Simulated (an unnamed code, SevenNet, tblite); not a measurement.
## Wurtzite InN, equilibrium lattice constant a

Reference value: 3.537 Å (measured, room temperature, no zero-point or thermal correction, our sources range from 3.533 to 3.545; as tabulated in Lucero et al. (2012), arXiv:1111.4515).

| level (code) | value (Å) |
|---|---|
| GFN2-xTB (tblite) | 3.417 |
| SevenNet-0 | 3.577 |
| LDA (unnamed code) | ___ |
| PBE (unnamed code) | 3.580 |
| PBEsol (unnamed code) | 3.537 |
| PBE-D3(BJ) (unnamed code) | ___ |
| PBE-D4 (unnamed code) | ___ |
| r²SCAN (unnamed code) | 3.547 |
| HSE06 (unnamed code) | 3.538 |
| PBE0 (unnamed code) | 3.536 |
| r²SCAN0 (unnamed code) | ___ |
| Hartree–Fock (unnamed code) | 3.545 |

Problem. Some entries are withheld; supply them.

Solution. 
- LDA (unnamed code), value (Å): 3.503
- PBE-D3(BJ) (unnamed code), value (Å): 3.555
- PBE-D4 (unnamed code), value (Å): 3.550
- r²SCAN0 (unnamed code), value (Å): 3.522

Differences against the reference: GFN2-xTB -3.39 %, SevenNet-0 +1.13 %, LDA -0.96 %, PBE +1.22 %, PBEsol 0.00 %, PBE-D3(BJ) +0.51 %, PBE-D4 +0.37 %, r²SCAN +0.28 %, HSE06 +0.03 %, PBE0 -0.03 %, r²SCAN0 -0.42 %, Hartree–Fock +0.23 %.

The reference is not for a static lattice or low temperature, so close values are not ranked against it. Off by more than 1.25 %, or 1.75 % on the side where a correction would as a rule narrow the miss (bounds picked here): GFN2-xTB (-3.39 %).

The reference isn't brought to a static lattice, while the calculations are for one, so the differences are not the levels' errors alone.  GFN2-xTB: the method was fitted mainly to molecules. GFN2-xTB: the run uses a supercell at the zone centre in place of a k mesh. Cutoffs and k meshes differ between the levels. The unnamed code's density-functional and Hartree–Fock values are scalar-relativistic unless marked +SOC, with PAW data made under PBE.

Machine-learned potentials (SevenNet-0) are trained on DFT data: a solid inside that data is no test of them.

Differences are worked out from the printed values.
